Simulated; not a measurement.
How well does each level of theory give the direct gap at Γ of fluorite CaF₂?

Reference value: 12.1 eV (measured, temperature not stated, not corrected to a static lattice; as tabulated in Cadelano and Cappellini (2011), arXiv:1107.5962).

```tsv
level (code)	value (eV)	cell (Å³/atom)	difference (eV)
LDA	7.18	13.59	-4.92
PBE	7.55	13.59	-4.55
PBEsol	7.37	13.59	-4.73
revPBE	7.43	14.53	-4.67
PBEsol-D3(BJ)	7.63	13.00	-4.47
r²SCAN+rVV10	8.24	13.25	-3.86
HSE06	9.63	13.59	-2.47
HSE06-D3(BJ)	9.80	13.25	-2.30
LC-ωPBE	15.21	13.71	+3.11
Hartree–Fock	19.26	13.59	+7.16
G0W0@PBE	11.30	13.61	-0.80
G0W0@r²SCAN	11.68	13.61	-0.42
```

Once the reference is moved by up to 0.85 eV (a margin picked here for doubts on the reference and the settings, and for temperature and zero-point motion) and values within 0.03 eV count as equal, the nearest can be G0W0@r²SCAN (-0.42 eV) or G0W0@PBE (-0.80 eV). Farthest off among them: Hartree–Fock (+7.16 eV).

Semilocal Kohn–Sham gaps run low as a rule, and all computed gaps are for a static lattice, while measured ones hold electron–phonon shifts unless said otherwise.  Values are at the measured cell; revPBE at the level's own equilibrium cell; PBEsol-D3(BJ) at the level's own relaxed cell; r²SCAN+rVV10 at the level's own equilibrium cell; HSE06-D3(BJ) at the level's own relaxed cell; LC-ωPBE at the level's own relaxed cell. Cutoffs and k meshes differ between the levels. The program's density-functional and Hartree–Fock values are scalar-relativistic unless marked +SOC, with PAW data made under PBE.

Differences are worked out from the printed values.

The program is a code for electronic structure.
